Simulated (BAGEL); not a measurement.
# C4H6 (cyclobutene) at HF/3-21G (density fitting with qzvpp-jkfit)

What is the vertical singlet–triplet gap of C4H6 (cyclobutene) at HF/3-21G (density fitting with qzvpp-jkfit)? 

Program for the calculation: BAGEL 1.2.2.

2 further runs of the same task are left out: 2 set aside as unsound or not needed. Runs told in other sessions of the task aren't counted.

**The experiment to reproduce.**

NIST CCCBDB quotes, for the gas: dipole moment 0.13 D.

The results are compared with them further down.

### Step 1. The structure to begin with

C4H6 has 10 atoms, charge 0, and is taken as a singlet. SMILES: `C1=CCC1`. The shape is that of a PBE0-D4/def2-TZVP optimisation.

Bond lengths: C1–C2 1.334 Å, C2–C3 1.508 Å, C1–C4 1.508 Å, C3–C4 1.558 Å, C1–H5 1.084 Å, C2–H6 1.084 Å, C3–H7 1.093 Å, C3–H8 1.094 Å, C4–H9 1.093 Å, C4–H10 1.094 Å. Some angles: C1–C2–C3 94.3°, C2–C1–C4 94.3°, C2–C3–C4 85.7°, C1–C4–C3 85.7°, C1–C2–H6 133.5°, C3–C2–H6 132.2°, C2–C1–H5 133.5°, C4–C1–H5 132.2°, C2–C3–H7 115.8°, C2–C3–H8 115.8°.

### Step 2. A single-point energy at HF/3-21G (density fitting with qzvpp-jkfit)

Input file calc.json:

```json
{ "bagel": [

{
  "title": "molecule",
  "basis": "3-21g",
  "df_basis": "qzvpp-jkfit",
  "angstrom": true,
  "geometry": [
    { "atom": "C", "xyz": [   -0.330000,    1.010500,   -0.386400 ] },
    { "atom": "C", "xyz": [   -1.095000,    0.121800,    0.249600 ] },
    { "atom": "C", "xyz": [    0.015700,   -0.884200,    0.415100 ] },
    { "atom": "C", "xyz": [    0.909300,    0.154000,   -0.327900 ] },
    { "atom": "H", "xyz": [   -0.516400,    1.994800,   -0.800900 ] },
    { "atom": "H", "xyz": [   -2.137500,    0.111500,    0.547000 ] },
    { "atom": "H", "xyz": [   -0.118800,   -1.833400,   -0.110700 ] },
    { "atom": "H", "xyz": [    0.317500,   -1.095900,    1.444600 ] },
    { "atom": "H", "xyz": [    1.737300,    0.553600,    0.264000 ] },
    { "atom": "H", "xyz": [    1.301000,   -0.184000,   -1.291300 ] }
  ]
},
{
  "title": "hf"
},
{
  "title": "print",
  "file": "orbitals.molden",
  "orbitals": true
}

]}
```

Command:

```
$ BAGEL_NUM_THREADS=1 BAGEL calc.json > calc.out
```

The log of the run:

```text
* using 1 threads per process

  ===============================================================
  ===============================================================

  *** Geometry ***

  { "atom" : "C", "xyz" : [     -0.623610,      1.909568,     -0.730190 ] },
  { "atom" : "C", "xyz" : [     -2.069250,      0.230169,      0.471676 ] },
  { "atom" : "C", "xyz" : [      0.029669,     -1.670896,      0.784425 ] },
  { "atom" : "C", "xyz" : [      1.718328,      0.291018,     -0.619641 ] },
  { "atom" : "H", "xyz" : [     -0.975855,      3.769626,     -1.513482 ] },
  { "atom" : "H", "xyz" : [     -4.039290,      0.210704,      1.033680 ] },
  { "atom" : "H", "xyz" : [     -0.224499,     -3.464624,     -0.209193 ] },
  { "atom" : "H", "xyz" : [      0.599988,     -2.070951,      2.729898 ] },
  { "atom" : "H", "xyz" : [      3.283021,      1.046152,      0.498888 ] },
  { "atom" : "H", "xyz" : [      2.458534,     -0.347710,     -2.440203 ] },

  Number of auxiliary basis functions:      408

  Since a DF basis is specified, we compute 2- and 3-index integrals:
    o Being stored without compression. Storage requirement is 0.008 GB

  Number of basis functions:       48
  Number of electrons      :       30

    * METHOD: MOLECULE                             0.12

  *** RHF ***

  === Nuclear Repulsion ===
   113.6949357579

      * DIIS with orbital gradients will be used.

  === RHF iteration (3-21g) ===
      0       -153.96602426          0.01746788           0.02
      1       -154.02288268          0.00425333           0.02
      2       -154.02770435          0.00170054           0.02
      3       -154.02830820          0.00012793           0.02
      4       -154.02831523          0.00004121           0.02
      5       -154.02831566          0.00000748           0.02
      6       -154.02831569          0.00000198           0.02
      7       -154.02831569          0.00000014           0.02
      8       -154.02831569          0.00000004           0.02
      9       -154.02831569          0.00000001           0.02
     10       -154.02831569          0.00000000           0.02
    * SCF iteration converged.

    * Permanent dipole moment:
           (   -0.024460,     0.019393,    -0.002349) a.u.

    * METHOD: HF                                   0.30

    * METHOD: PRINT                                0.01

  ===============================================================
```

Wall time 0.56 s (1 thread of Arm Neoverse V1, shared host).

### Step 3. The triplet, same level

Input file job.json:

```json
{ "bagel": [

{
  "title": "molecule",
  "basis": "3-21g",
  "df_basis": "qzvpp-jkfit",
  "angstrom": true,
  "geometry": [
    { "atom": "C", "xyz": [      -0.330000,       1.010500,      -0.386400 ] },
    { "atom": "C", "xyz": [      -1.095000,       0.121800,       0.249600 ] },
    { "atom": "C", "xyz": [       0.015700,      -0.884200,       0.415100 ] },
    { "atom": "C", "xyz": [       0.909300,       0.154000,      -0.327900 ] },
    { "atom": "H", "xyz": [      -0.516400,       1.994800,      -0.800900 ] },
    { "atom": "H", "xyz": [      -2.137500,       0.111500,       0.547000 ] },
    { "atom": "H", "xyz": [      -0.118800,      -1.833400,      -0.110700 ] },
    { "atom": "H", "xyz": [       0.317500,      -1.095900,       1.444600 ] },
    { "atom": "H", "xyz": [       1.737300,       0.553600,       0.264000 ] },
    { "atom": "H", "xyz": [       1.301000,      -0.184000,      -1.291300 ] }
  ]
},

{
  "title": "uhf",
  "nopen": 2
},

{
  "title": "print",
  "file": "orbitals.molden",
  "orbitals": true
}

]}
```

Command:

```
$ BAGEL_NUM_THREADS=1 BAGEL job.json > job.out
```

The log of the run:

```text
* using 1 threads per process

  ===============================================================
  ===============================================================

  *** Geometry ***

  { "atom" : "C", "xyz" : [     -0.623610,      1.909568,     -0.730190 ] },
  { "atom" : "C", "xyz" : [     -2.069250,      0.230169,      0.471676 ] },
  { "atom" : "C", "xyz" : [      0.029669,     -1.670896,      0.784425 ] },
  { "atom" : "C", "xyz" : [      1.718328,      0.291018,     -0.619641 ] },
  { "atom" : "H", "xyz" : [     -0.975855,      3.769626,     -1.513482 ] },
  { "atom" : "H", "xyz" : [     -4.039290,      0.210704,      1.033680 ] },
  { "atom" : "H", "xyz" : [     -0.224499,     -3.464624,     -0.209193 ] },
  { "atom" : "H", "xyz" : [      0.599988,     -2.070951,      2.729898 ] },
  { "atom" : "H", "xyz" : [      3.283021,      1.046152,      0.498888 ] },
  { "atom" : "H", "xyz" : [      2.458534,     -0.347710,     -2.440203 ] },

  Number of auxiliary basis functions:      408

  Since a DF basis is specified, we compute 2- and 3-index integrals:
    o Being stored without compression. Storage requirement is 0.008 GB

  Number of basis functions:       48
  Number of electrons      :       30

    * METHOD: MOLECULE                             0.12

  *** Open-shell HF ***

  === Nuclear Repulsion ===
   113.6949357579

      * DIIS with orbital gradients will be used.

  === UHF iteration (3-21g) ===
      0       -153.81362542          0.03624729           0.04
      1       -153.88977686          0.00913528           0.04
      2       -153.89896982          0.00402854           0.04
      3       -153.90049106          0.00123463           0.04
      4       -153.90099303          0.00020168           0.04
      5       -153.90107680          0.00004057           0.04
      6       -153.90109098          0.00001346           0.04
      7       -153.90109739          0.00000854           0.04
      8       -153.90110075          0.00000267           0.04
      9       -153.90110110          0.00000119           0.04
     10       -153.90110114          0.00000030           0.04
     11       -153.90110114          0.00000020           0.04
     12       -153.90110114          0.00000012           0.04
     13       -153.90110114          0.00000002           0.04
     14       -153.90110114          0.00000001           0.04
    * SCF iteration converged.

    * S^2 (UHF) is 2.0241

    * Permanent dipole moment:
           (   -0.052187,     0.041367,    -0.004987) a.u.

    * METHOD: UHF                                  0.70

    * METHOD: PRINT                                0.01

  ===============================================================
```

Wall time 0.96 s (1 thread of Arm Neoverse V1, shared host).

### Step 4. Summary of results

Level: HF/3-21G (density fitting with qzvpp-jkfit).

```
                                        quantity          value
                           singlet: total energy  -154.02832 Eh
                          singlet: dipole moment         0.08 D
                            singlet: HOMO energy       -9.52 eV
                            singlet: LUMO energy        5.09 eV
                          singlet: HOMO–LUMO gap       14.62 eV
                           triplet: total energy  -153.90110 Eh
                          triplet: dipole moment         0.17 D
                                   triplet: ⟨S²⟩          2.024
vertical energy of the triplet above the singlet       3.462 eV
```

In words: At this shape the triplet lies 3.46 eV (80 kcal/mol) above the singlet. At HF/3-21G: Experiment gives 0.13 D for the dipole moment (NIST CCCBDB), so the computed value is 0.05 D (39 %) too low.
